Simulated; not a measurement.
# BeF+ (triplet): SPW92, PBE, r2SCAN, PBE0, B3LYP, r2SCAN0 over a scan of the distance F1–Be2, cc-pVTZ

How well do these functionals follow the top wave-function level for BeF+ (triplet) over a scan of the distance F1–Be2?

Method: cc-pVTZ, all electrons in the functionals; program: unnamed code, Gaussian basis.

The runs, in order: SPW92, PBE, r2SCAN, PBE0, B3LYP, r2SCAN0, at 1.683 Å; 1.909 Å; 2.084 Å; 2.615 Å; 3.530 Å; 5.261 Å.

21 further runs of the same task are left out: 12 for a known fault of the program, 8 that didn't finish, 1 set aside as unsound or not needed.

### Step 1. The geometry

The geometry derives from a PBE0/def2-TZVP stationary point (not a proven minimum). One bond is set to the value named and the two fragments are kept rigid.

2 atoms, charge 1, spin multiplicity 3.

Atoms are counted from 1 here; the program's logs count them from 0.

No contacts short enough for the rule that draws bonds.

No dispersion term is added. B3LYP takes the VWN-RPA correlation.

The geometry shown and the zero of energy belong to the point 1.909 Å. The yardstick, UCCSDT(Q), and other wave-function levels (R restricted, U unrestricted, valence and pair active spaces) come from earlier runs.

### Step 2. SPW92, 1.683 Å

in.yaml reads:

```yaml
crystal:
  periodic: [false, false, false]
  atoms:
    - {symbol: F, position_ang: [0.000000, 0.000000, 0.000000]}
    - {symbol: Be, position_ang: [0.000000, 0.000000, 1.683000]}
basis:
  gaussian: {orbitals: cc-pVTZ}
total_charge: 1
magnetization: {spin_polarized: true, initial_magnetization: 2}
hamiltonian: {xc: {name: SPW92}}
```

Started as:

```sh
$ dft run in.yaml --threads 1 --pin off --events-out ev --progress --plain --max-ram 2393MiB
```

Log, cut to the lines that bear on the results:

```text
Functional definition: SPW92
  name "SPW92"
  cite "Dirac, Proc. Camb. Phil. Soc. 26, 376 (1930) doi:10.1017/S0305004100016108"
  cite "Slater, Phys. Rev. 81, 385 (1951) doi:10.1103/PhysRev.81.385"
  cite "Perdew & Wang, Phys. Rev. B 45, 13244 (1992) doi:10.1103/PhysRevB.45.13244"
[...]
308 factors; their error is unknown
[...]
mean field -3081.34498120 eV, -113.2373394484 hartree, gradient 5.5e-6 eV, S^2 2.001018; 4 other end points of the search recorded, 0 dependent functions left out
reference -3081.34501783 eV, -113.2373407946 hartree; 7, 5 occupied and 53, 55 virtual orbitals, 308 factors
Total energy: -3081.34501783 eV, -113.2373407946 hartree
```

Run time: 1.1 s. Hardware: 1 thread of Intel Xeon at 2.50GHz, shared host.

From the report: ⟨S²⟩ of the determinant 2.001 (pure triplet: 2.00).

### Step 3. SPW92, 1.909 Å

in.yaml: that of step 2 with these lines changed.

```diff
@@ -4,3 +4,3 @@
     - {symbol: F, position_ang: [0.000000, 0.000000, 0.000000]}
-    - {symbol: Be, position_ang: [0.000000, 0.000000, 1.683000]}
+    - {symbol: Be, position_ang: [0.000000, 0.000000, 1.908700]}
 basis:
```

The command is unchanged.

Log, cut to the lines that bear on the results:

```text
Functional definition: SPW92
  name "SPW92"
  cite "Dirac, Proc. Camb. Phil. Soc. 26, 376 (1930) doi:10.1017/S0305004100016108"
  cite "Slater, Phys. Rev. 81, 385 (1951) doi:10.1103/PhysRev.81.385"
  cite "Perdew & Wang, Phys. Rev. B 45, 13244 (1992) doi:10.1103/PhysRevB.45.13244"
[...]
308 factors; their error is unknown
[...]
mean field -3081.36933746 eV, -113.2382345247 hartree, gradient 3.2e-5 eV, S^2 2.001105; 7 other end points of the search recorded, 0 dependent functions left out
reference -3081.36937299 eV, -113.2382358304 hartree; 7, 5 occupied and 53, 55 virtual orbitals, 308 factors
Total energy: -3081.36937299 eV, -113.2382358304 hartree
```

Wall time 3.3 s (1 thread of Intel Xeon at 2.50GHz, shared host).

From the report: ⟨S²⟩ of the determinant 2.001 (pure triplet: 2.00).

### Step 4. SPW92, 2.084 Å

in.yaml: that of step 3 with these lines changed.

```diff
@@ -4,3 +4,3 @@
     - {symbol: F, position_ang: [0.000000, 0.000000, 0.000000]}
-    - {symbol: Be, position_ang: [0.000000, 0.000000, 1.908700]}
+    - {symbol: Be, position_ang: [0.000000, 0.000000, 2.084000]}
 basis:
```

The command is unchanged.

Log, cut to the lines that bear on the results:

```text
Functional definition: SPW92
  name "SPW92"
  cite "Dirac, Proc. Camb. Phil. Soc. 26, 376 (1930) doi:10.1017/S0305004100016108"
  cite "Slater, Phys. Rev. 81, 385 (1951) doi:10.1103/PhysRev.81.385"
  cite "Perdew & Wang, Phys. Rev. B 45, 13244 (1992) doi:10.1103/PhysRevB.45.13244"
[...]
308 factors; their error is unknown
[...]
mean field -3081.30724967 eV, -113.2359528401 hartree, gradient 4.0e-5 eV, S^2 2.001127; 7 other end points of the search recorded, 0 dependent functions left out
reference -3081.30728388 eV, -113.2359540976 hartree; 7, 5 occupied and 53, 55 virtual orbitals, 308 factors
Total energy: -3081.30728388 eV, -113.2359540976 hartree
```

Wall time 1.6 s (1 thread of Intel Xeon at 2.50GHz, shared host).

From the report: ⟨S²⟩ of the determinant 2.001 (pure triplet: 2.00).

From 1.909 Å: +6.0 kJ/mol.

### Step 5. SPW92, 2.615 Å

in.yaml: that of step 4 with these lines changed.

```diff
@@ -4,3 +4,3 @@
     - {symbol: F, position_ang: [0.000000, 0.000000, 0.000000]}
-    - {symbol: Be, position_ang: [0.000000, 0.000000, 2.084000]}
+    - {symbol: Be, position_ang: [0.000000, 0.000000, 2.615000]}
 basis:
```

The command is unchanged.

Log, cut to the lines that bear on the results:

```text
Functional definition: SPW92
  name "SPW92"
  cite "Dirac, Proc. Camb. Phil. Soc. 26, 376 (1930) doi:10.1017/S0305004100016108"
  cite "Slater, Phys. Rev. 81, 385 (1951) doi:10.1103/PhysRev.81.385"
  cite "Perdew & Wang, Phys. Rev. B 45, 13244 (1992) doi:10.1103/PhysRevB.45.13244"
[...]
308 factors; their error is unknown
[...]
mean field -3081.05315309 eV, -113.2266149632 hartree, gradient 1.2e-5 eV, S^2 2.001151; 7 other end points of the search recorded, 0 dependent functions left out
reference -3081.05318413 eV, -113.2266161041 hartree; 7, 5 occupied and 53, 55 virtual orbitals, 308 factors
Total energy: -3081.05318413 eV, -113.2266161041 hartree
```

Run time: 1.7 s. Hardware: 1 thread of Intel Xeon at 2.50GHz, shared host.

From the report: ⟨S²⟩ of the determinant 2.001 (pure triplet: 2.00).

From 1.909 Å: +30.5 kJ/mol.

### Step 6. SPW92, 3.530 Å

in.yaml: that of step 5 with these lines changed.

```diff
@@ -4,3 +4,3 @@
     - {symbol: F, position_ang: [0.000000, 0.000000, 0.000000]}
-    - {symbol: Be, position_ang: [0.000000, 0.000000, 2.615000]}
+    - {symbol: Be, position_ang: [0.000000, 0.000000, 3.530000]}
 basis:
```

The command is unchanged.

Log, cut to the lines that bear on the results:

```text
Functional definition: SPW92
  name "SPW92"
  cite "Dirac, Proc. Camb. Phil. Soc. 26, 376 (1930) doi:10.1017/S0305004100016108"
  cite "Slater, Phys. Rev. 81, 385 (1951) doi:10.1103/PhysRev.81.385"
  cite "Perdew & Wang, Phys. Rev. B 45, 13244 (1992) doi:10.1103/PhysRevB.45.13244"
[...]
308 factors; their error is unknown
[...]
mean field -3080.77783231 eV, -113.2164971110 hartree, gradient 5.2e-6 eV, S^2 2.001165; 7 other end points of the search recorded, 0 dependent functions left out
reference -3080.77786546 eV, -113.2164983295 hartree; 7, 5 occupied and 53, 55 virtual orbitals, 308 factors
Total energy: -3080.77786546 eV, -113.2164983295 hartree
```

It took 1.6 s on 1 thread of Intel Xeon at 2.50GHz, shared host.

From the report: ⟨S²⟩ of the determinant 2.001 (pure triplet: 2.00).

From 1.909 Å: +57.1 kJ/mol.

### Step 7. SPW92, 5.261 Å

in.yaml: that of step 6 with these lines changed.

```diff
@@ -4,3 +4,3 @@
     - {symbol: F, position_ang: [0.000000, 0.000000, 0.000000]}
-    - {symbol: Be, position_ang: [0.000000, 0.000000, 3.530000]}
+    - {symbol: Be, position_ang: [0.000000, 0.000000, 5.261000]}
 basis:
```

The command is unchanged.

Log, cut to the lines that bear on the results:

```text
Functional definition: SPW92
  name "SPW92"
  cite "Dirac, Proc. Camb. Phil. Soc. 26, 376 (1930) doi:10.1017/S0305004100016108"
  cite "Slater, Phys. Rev. 81, 385 (1951) doi:10.1103/PhysRev.81.385"
  cite "Perdew & Wang, Phys. Rev. B 45, 13244 (1992) doi:10.1103/PhysRevB.45.13244"
[...]
308 factors; their error is unknown
[...]
mean field -3080.66281182 eV, -113.2122701862 hartree, gradient 8.6e-7 eV, S^2 2.001039; 9 other end points of the search recorded, 0 dependent functions left out
reference -3080.66284449 eV, -113.2122713866 hartree; 7, 5 occupied and 53, 55 virtual orbitals, 308 factors
Total energy: -3080.66284449 eV, -113.2122713866 hartree
```

It took 2.1 s on 1 thread of Intel Xeon at 2.50GHz, shared host.

From the report: ⟨S²⟩ of the determinant 2.001 (pure triplet: 2.00).

From 1.909 Å: +68.2 kJ/mol.

### Step 8. PBE, 1.683 Å

in.yaml reads:

```yaml
crystal:
  periodic: [false, false, false]
  atoms:
    - {symbol: F, position_ang: [0.000000, 0.000000, 0.000000]}
    - {symbol: Be, position_ang: [0.000000, 0.000000, 1.683000]}
basis:
  gaussian: {orbitals: cc-pVTZ}
total_charge: 1
magnetization: {spin_polarized: true, initial_magnetization: 2}
hamiltonian: {xc: {name: PBE}}
output: {orbitals: {seedname: orbitals}}
```

The command is unchanged.

Log, cut to the lines that bear on the results:

```text
Functional definition: PBE
  name "PBE"
  cite "Perdew, Burke & Ernzerhof, Phys. Rev. Lett. 77, 3865 (1996) doi:10.1103/PhysRevLett.77.3865"
  parent pbe
[...]
308 factors; their error is unknown
[...]
mean field -3101.54603833 eV, -113.9797146051 hartree, gradient 5.8e-5 eV, S^2 2.001309; 3 other end points of the search recorded, 0 dependent functions left out
reference -3101.54608346 eV, -113.9797162637 hartree; 7, 5 occupied and 53, 55 virtual orbitals, 308 factors
Total energy: -3101.54608346 eV, -113.9797162637 hartree
```

It took 2 s on 1 thread of Intel Xeon at 2.50GHz, shared host.

From the report: ⟨S²⟩ of the determinant 2.001 (pure triplet: 2.00).

### Step 9. PBE, 1.909 Å

in.yaml: that of step 8 with these lines changed.

```diff
@@ -4,3 +4,3 @@
     - {symbol: F, position_ang: [0.000000, 0.000000, 0.000000]}
-    - {symbol: Be, position_ang: [0.000000, 0.000000, 1.683000]}
+    - {symbol: Be, position_ang: [0.000000, 0.000000, 1.908700]}
 basis:
```

The command is unchanged.

Log, cut to the lines that bear on the results:

```text
Functional definition: PBE
  name "PBE"
  cite "Perdew, Burke & Ernzerhof, Phys. Rev. Lett. 77, 3865 (1996) doi:10.1103/PhysRevLett.77.3865"
  parent pbe
[...]
308 factors; their error is unknown
[...]
mean field -3101.60581096 eV, -113.9819112089 hartree, gradient 1.9e-5 eV, S^2 2.001378; 6 other end points of the search recorded, 0 dependent functions left out
reference -3101.60585513 eV, -113.9819128320 hartree; 7, 5 occupied and 53, 55 virtual orbitals, 308 factors
Total energy: -3101.60585513 eV, -113.9819128320 hartree
```

Run time: 6.5 s. Hardware: 1 thread of Intel Xeon at 2.50GHz, shared host.

From the report: ⟨S²⟩ of the determinant 2.001 (pure triplet: 2.00).

### Step 10. PBE, 2.084 Å

in.yaml: that of step 9 with these lines changed.

```diff
@@ -4,3 +4,3 @@
     - {symbol: F, position_ang: [0.000000, 0.000000, 0.000000]}
-    - {symbol: Be, position_ang: [0.000000, 0.000000, 1.908700]}
+    - {symbol: Be, position_ang: [0.000000, 0.000000, 2.084000]}
 basis:
```

Launched as before.

Log, cut to the lines that bear on the results:

```text
Functional definition: PBE
  name "PBE"
  cite "Perdew, Burke & Ernzerhof, Phys. Rev. Lett. 77, 3865 (1996) doi:10.1103/PhysRevLett.77.3865"
  parent pbe
[...]
308 factors; their error is unknown
[...]
mean field -3101.56369549 eV, -113.9803634939 hartree, gradient 4.6e-6 eV, S^2 2.001391; 7 other end points of the search recorded, 0 dependent functions left out
reference -3101.56373785 eV, -113.9803650507 hartree; 7, 5 occupied and 53, 55 virtual orbitals, 308 factors
Total energy: -3101.56373785 eV, -113.9803650507 hartree
```

Wall time 3.7 s (1 thread of Intel Xeon at 2.50GHz, shared host).

From the report: ⟨S²⟩ of the determinant 2.001 (pure triplet: 2.00).

From 1.909 Å: +4.1 kJ/mol.

### Step 11. PBE, 2.615 Å

in.yaml: that of step 10 with these lines changed.

```diff
@@ -4,3 +4,3 @@
     - {symbol: F, position_ang: [0.000000, 0.000000, 0.000000]}
-    - {symbol: Be, position_ang: [0.000000, 0.000000, 2.084000]}
+    - {symbol: Be, position_ang: [0.000000, 0.000000, 2.615000]}
 basis:
```

Launched as before.

Log, cut to the lines that bear on the results:

```text
Functional definition: PBE
  name "PBE"
  cite "Perdew, Burke & Ernzerhof, Phys. Rev. Lett. 77, 3865 (1996) doi:10.1103/PhysRevLett.77.3865"
  parent pbe
[...]
308 factors; their error is unknown
[...]
mean field -3101.35162493 eV, -113.9725700445 hartree, gradient 8.1e-6 eV, S^2 2.001387; 7 other end points of the search recorded, 0 dependent functions left out
reference -3101.35166172 eV, -113.9725713967 hartree; 7, 5 occupied and 53, 55 virtual orbitals, 308 factors
Total energy: -3101.35166172 eV, -113.9725713967 hartree
```

Wall time 3.9 s (1 thread of Intel Xeon at 2.50GHz, shared host).

From the report: ⟨S²⟩ of the determinant 2.001 (pure triplet: 2.00).

From 1.909 Å: +24.5 kJ/mol.

### Step 12. PBE, 3.530 Å

in.yaml: that of step 11 with these lines changed.

```diff
@@ -4,3 +4,3 @@
     - {symbol: F, position_ang: [0.000000, 0.000000, 0.000000]}
-    - {symbol: Be, position_ang: [0.000000, 0.000000, 2.615000]}
+    - {symbol: Be, position_ang: [0.000000, 0.000000, 3.530000]}
 basis:
```

Launched as before.

Log, cut to the lines that bear on the results:

```text
Functional definition: PBE
  name "PBE"
  cite "Perdew, Burke & Ernzerhof, Phys. Rev. Lett. 77, 3865 (1996) doi:10.1103/PhysRevLett.77.3865"
  parent pbe
[...]
308 factors; their error is unknown
[...]
mean field -3101.11508548 eV, -113.9638773801 hartree, gradient 8.5e-6 eV, S^2 2.001287; 7 other end points of the search recorded, 0 dependent functions left out
reference -3101.11512340 eV, -113.9638787737 hartree; 7, 5 occupied and 53, 55 virtual orbitals, 308 factors
Total energy: -3101.11512340 eV, -113.9638787737 hartree
```

Wall time 3.6 s (1 thread of Intel Xeon at 2.50GHz, shared host).

From the report: ⟨S²⟩ of the determinant 2.001 (pure triplet: 2.00).

From 1.909 Å: +47.3 kJ/mol.

### Step 13. PBE, 5.261 Å

in.yaml: that of step 12 with these lines changed.

```diff
@@ -4,3 +4,3 @@
     - {symbol: F, position_ang: [0.000000, 0.000000, 0.000000]}
-    - {symbol: Be, position_ang: [0.000000, 0.000000, 3.530000]}
+    - {symbol: Be, position_ang: [0.000000, 0.000000, 5.261000]}
 basis:
```

Same command.

Log, cut to the lines that bear on the results:

```text
Functional definition: PBE
  name "PBE"
  cite "Perdew, Burke & Ernzerhof, Phys. Rev. Lett. 77, 3865 (1996) doi:10.1103/PhysRevLett.77.3865"
  parent pbe
[...]
308 factors; their error is unknown
[...]
mean field -3101.01341518 eV, -113.9601410655 hartree, gradient 4.2e-6 eV, S^2 2.001171; 7 other end points of the search recorded, 0 dependent functions left out
reference -3101.01345445 eV, -113.9601425085 hartree; 7, 5 occupied and 53, 55 virtual orbitals, 308 factors
Total energy: -3101.01345445 eV, -113.9601425085 hartree
```

Run time: 6 s. Hardware: 1 thread of Intel Xeon at 2.50GHz, shared host.

From the report: ⟨S²⟩ of the determinant 2.001 (pure triplet: 2.00).

From 1.909 Å: +57.2 kJ/mol.

### Step 14. r2SCAN, 1.683 Å

in.yaml reads:

```yaml
crystal:
  periodic: [false, false, false]
  atoms:
    - {symbol: F, position_ang: [0.000000, 0.000000, 0.000000]}
    - {symbol: Be, position_ang: [0.000000, 0.000000, 1.683000]}
basis:
  gaussian: {orbitals: cc-pVTZ}
total_charge: 1
magnetization: {spin_polarized: true, initial_magnetization: 2}
hamiltonian: {xc: {name: r2SCAN}}
output: {forces: true}
```

Launched as before.

Log, cut to the lines that bear on the results:

```text
Functional definition: r2SCAN
  name "r2SCAN"
  cite "Furness, Kaplan, Ning, Perdew & Sun, J. Phys. Chem. Lett. 11, 8208 (2020) doi:10.1021/acs.jpclett.0c02405"
  cite "Furness, Kaplan, Ning, Perdew & Sun, J. Phys. Chem. Lett. 11, 9248 (2020) doi:10.1021/acs.jpclett.0c03077"
  parent r2scan
[...]
308 factors; their error is unknown
[...]
mean field -3103.83117334 eV, -114.0636917679 hartree, gradient 2.8e-5 eV, S^2 2.002521; 1 other end points of the search recorded, 0 dependent functions left out
[...]
reference -3103.83119075 eV, -114.0636924078 hartree; 7, 5 occupied and 53, 55 virtual orbitals, 308 factors
Total energy: -3103.83119075 eV, -114.0636924078 hartree
Atom 0 at     0.000000     0.000000     0.000000 Å, force    -0.000000    -0.000000    -0.721623 eV/Å
Atom 1 at     0.000000     0.000000     1.683000 Å, force     0.000000     0.000000     0.721623 eV/Å
Dipole moment:    -0.000000    -0.000000     0.538204 e Å
```

Run time: 2.5 s. Hardware: 1 thread of Intel Xeon at 2.50GHz, shared host.

From the report: ⟨S²⟩ of the determinant 2.003 (pure triplet: 2.00).

### Step 15. r2SCAN, 1.909 Å

in.yaml reads:

```yaml
crystal:
  periodic: [false, false, false]
  atoms:
    - {symbol: F, position_ang: [0.000000, 0.000000, 0.000000]}
    - {symbol: Be, position_ang: [0.000000, 0.000000, 1.908700]}
basis:
  gaussian: {orbitals: cc-pVTZ}
total_charge: 1
magnetization: {spin_polarized: true, initial_magnetization: 2}
hamiltonian: {xc: {name: r2SCAN}}
```

Same command.

Log, cut to the lines that bear on the results:

```text
Functional definition: r2SCAN
  name "r2SCAN"
  cite "Furness, Kaplan, Ning, Perdew & Sun, J. Phys. Chem. Lett. 11, 8208 (2020) doi:10.1021/acs.jpclett.0c02405"
  cite "Furness, Kaplan, Ning, Perdew & Sun, J. Phys. Chem. Lett. 11, 9248 (2020) doi:10.1021/acs.jpclett.0c03077"
  parent r2scan
[...]
308 factors; their error is unknown
[...]
mean field -3103.87485731 eV, -114.0652971244 hartree, gradient 4.3e-5 eV, S^2 2.002699; 1 other end points of the search recorded, 0 dependent functions left out
reference -3103.87487285 eV, -114.0652976951 hartree; 7, 5 occupied and 53, 55 virtual orbitals, 308 factors
Total energy: -3103.87487285 eV, -114.0652976951 hartree
```

Run time: 4.1 s. Hardware: 1 thread of Intel Xeon at 2.50GHz, shared host.

From the report: ⟨S²⟩ of the determinant 2.003 (pure triplet: 2.00).

### Step 16. r2SCAN, 2.084 Å

in.yaml: that of step 15 with these lines changed.

```diff
@@ -4,3 +4,3 @@
     - {symbol: F, position_ang: [0.000000, 0.000000, 0.000000]}
-    - {symbol: Be, position_ang: [0.000000, 0.000000, 1.908700]}
+    - {symbol: Be, position_ang: [0.000000, 0.000000, 2.084000]}
 basis:
```

Same command.

Log, cut to the lines that bear on the results:

```text
Functional definition: r2SCAN
  name "r2SCAN"
  cite "Furness, Kaplan, Ning, Perdew & Sun, J. Phys. Chem. Lett. 11, 8208 (2020) doi:10.1021/acs.jpclett.0c02405"
  cite "Furness, Kaplan, Ning, Perdew & Sun, J. Phys. Chem. Lett. 11, 9248 (2020) doi:10.1021/acs.jpclett.0c03077"
  parent r2scan
[...]
308 factors; their error is unknown
[...]
mean field -3103.83519468 eV, -114.0638395495 hartree, gradient 3.0e-5 eV, S^2 2.002755; 1 other end points of the search recorded, 0 dependent functions left out
reference -3103.83520898 eV, -114.0638400751 hartree; 7, 5 occupied and 53, 55 virtual orbitals, 308 factors
Total energy: -3103.83520898 eV, -114.0638400751 hartree
```

Wall time 3.7 s (1 thread of Intel Xeon at 2.50GHz, shared host).

From the report: ⟨S²⟩ of the determinant 2.003 (pure triplet: 2.00).

From 1.909 Å: +3.8 kJ/mol.

### Step 17. r2SCAN, 2.615 Å

in.yaml reads:

```yaml
crystal:
  periodic: [false, false, false]
  atoms:
    - {symbol: F, position_ang: [0.000000, 0.000000, 0.000000]}
    - {symbol: Be, position_ang: [0.000000, 0.000000, 2.615000]}
basis:
  gaussian: {orbitals: cc-pVTZ}
total_charge: 1
magnetization: {spin_polarized: true, initial_magnetization: 2}
hamiltonian: {xc: {name: r2SCAN}}
output: {forces: true}
```

Launched as before.

Log, cut to the lines that bear on the results:

```text
Functional definition: r2SCAN
  name "r2SCAN"
  cite "Furness, Kaplan, Ning, Perdew & Sun, J. Phys. Chem. Lett. 11, 8208 (2020) doi:10.1021/acs.jpclett.0c02405"
  cite "Furness, Kaplan, Ning, Perdew & Sun, J. Phys. Chem. Lett. 11, 9248 (2020) doi:10.1021/acs.jpclett.0c03077"
  parent r2scan
[...]
308 factors; their error is unknown
[...]
mean field -3103.65886676 eV, -114.0573596181 hartree, gradient 1.6e-5 eV, S^2 2.002803; 1 other end points of the search recorded, 0 dependent functions left out
[...]
reference -3103.65888005 eV, -114.0573601064 hartree; 7, 5 occupied and 53, 55 virtual orbitals, 308 factors
Total energy: -3103.65888005 eV, -114.0573601064 hartree
Atom 0 at     0.000000     0.000000     0.000000 Å, force     0.000000     0.000000     0.321290 eV/Å
Atom 1 at     0.000000     0.000000     2.615000 Å, force    -0.000000    -0.000000    -0.321290 eV/Å
Dipole moment:     0.000000    -0.000000     1.576560 e Å
```

Run time: 3.9 s. Hardware: 1 thread of Intel Xeon at 2.50GHz, shared host.

From the report: ⟨S²⟩ of the determinant 2.003 (pure triplet: 2.00).

From 1.909 Å: +20.8 kJ/mol.

### Step 18. r2SCAN, 3.530 Å

in.yaml: that of step 17 with these lines changed.

```diff
@@ -4,3 +4,3 @@
     - {symbol: F, position_ang: [0.000000, 0.000000, 0.000000]}
-    - {symbol: Be, position_ang: [0.000000, 0.000000, 2.615000]}
+    - {symbol: Be, position_ang: [0.000000, 0.000000, 3.530000]}
 basis:
```

The command is unchanged.

Log, cut to the lines that bear on the results:

```text
Functional definition: r2SCAN
  name "r2SCAN"
  cite "Furness, Kaplan, Ning, Perdew & Sun, J. Phys. Chem. Lett. 11, 8208 (2020) doi:10.1021/acs.jpclett.0c02405"
  cite "Furness, Kaplan, Ning, Perdew & Sun, J. Phys. Chem. Lett. 11, 9248 (2020) doi:10.1021/acs.jpclett.0c03077"
  parent r2scan
[...]
308 factors; their error is unknown
[...]
mean field -3103.45913945 eV, -114.0500197746 hartree, gradient 3.7e-6 eV, S^2 2.002422; 1 other end points of the search recorded, 0 dependent functions left out
[...]
reference -3103.45915449 eV, -114.0500203274 hartree; 7, 5 occupied and 53, 55 virtual orbitals, 308 factors
Total energy: -3103.45915449 eV, -114.0500203274 hartree
Atom 0 at     0.000000     0.000000     0.000000 Å, force     0.000000    -0.000000     0.122853 eV/Å
Atom 1 at     0.000000     0.000000     3.530000 Å, force    -0.000000     0.000000    -0.122853 eV/Å
Dipole moment:     0.000000     0.000000     2.372178 e Å
```

Wall time 3.2 s (1 thread of Intel Xeon at 2.50GHz, shared host).

From the report: ⟨S²⟩ of the determinant 2.002 (pure triplet: 2.00).

From 1.909 Å: +40.1 kJ/mol.

(Continued in part 2 of 3.)
